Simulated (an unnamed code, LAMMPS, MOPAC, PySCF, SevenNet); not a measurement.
**Rock-salt NaF, equilibrium lattice constant a**

Reference value: 4.582 Å (measured, static lattice: zero-point anharmonic expansion removed; as tabulated in Mejia-Rodriguez and Trickey (2018), arXiv:1807.09216).

```
level (code)                                        value (Å)  error (%)
-----------------------------------------------  ------------  ---------
EIM (LAMMPS)                                            4.613      +0.68
PM7 semi-empirical Hartree-Fock (MOPAC) (MOPAC)         4.630      +1.05
SevenNet-l3i5 (SevenNet)                                4.698      +2.53
LDA (unnamed code)                                            4.503      -1.72
PBE (unnamed code)                                            4.701      +2.60
r²SCAN (unnamed code)                                         4.594      +0.26
HSE06 (unnamed code)                                          4.638      +1.22
PBE0 (unnamed code)                                           4.637      +1.20
Hartree–Fock (PySCF)                             4.609 ± 0.02      +0.59
```

Leaving aside EIM, which can be fitted to such values or carry a doubt: Of these levels r²SCAN (+0.26 %) comes nearest. PBE (+2.60 %) lies farthest from it. Of the central values only r²SCAN's lands within 0.3 %, but the bar of Hartree–Fock (± 0.02 Å) reaches into that range too, so which of these two is nearer stays open.

A ± on a computed value is a rough bar: the spread of its extrapolation, a floor set from checks against published values, or a statistical error. PM7 semi-empirical Hartree-Fock (MOPAC): the method was fitted mainly to molecules. PM7 semi-empirical Hartree-Fock (MOPAC): the run uses a supercell at the zone centre in place of a k mesh. Cutoffs and k meshes differ between the levels. The unnamed code's density-functional values are scalar-relativistic unless marked +SOC, with PAW data made under PBE.

Empirical potentials (EIM) are fitted to chosen data, which need not cover the solid at hand: agreement can be built in, and what lay outside the fit can be far off. Machine-learned potentials (SevenNet-l3i5) are trained on DFT data, which may include these solids.

Differences are worked out from the printed values.

The unnamed code is a first-principles code.
